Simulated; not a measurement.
In plane-wave PAW r²SCAN+D4, Pt in the fcc (Cu type) structure (Fm-3m) relaxes to a = 3.930 Å. Pt has 12 nearest neighbours from 2.78 Å (cuboctahedral).

Electronic character: metallic (no gap).

An equation-of-state fit gives a bulk modulus of 279 GPa. The relaxed-ion elastic constants in GPa are C11 = 345, C12 = 248, C44 = 76.1. The elastic constants imply a Debye temperature near 235 K.

Measured, for comparison: a (Å) 3.913 [static lattice; 0 K; as given in Daniel Mejia-Rodriguez, S. B. Trickey, Physical review. B. (2018), arXiv:1807.09216] against 3.930; B₀ (GPa) 289 [static lattice; 0 K; as given in H. Levämäki, M. P. J. Punkkinen, K. Kokko et al., Physical Review B (2014), arXiv:1402.3671] against 279; C11 (GPa) 358 [0 K or low temperature; 0 K; as given in Changle Li, Song Lu, Levente Vitos, Scripta Materialia (2021), arXiv:2102.01972] against 345. The calculation is for a static lattice.

Symmetry was held in the r²SCAN+D4 relaxation. The run is not spin-polarised. The pairwise dispersion correction was not fitted to metals. As this level gives no gap, shear constants depend on the k-mesh and smearing (Fermi–Dirac, 0.1 eV here). On the denser mesh and wider smearing of the elastic run this cell carries a stress of 0.3 GPa. Scalar-relativistic: spin–orbit coupling is off unless named, which matters more the heavier the elements.

Potentials: the later of the program's two PAW sets.
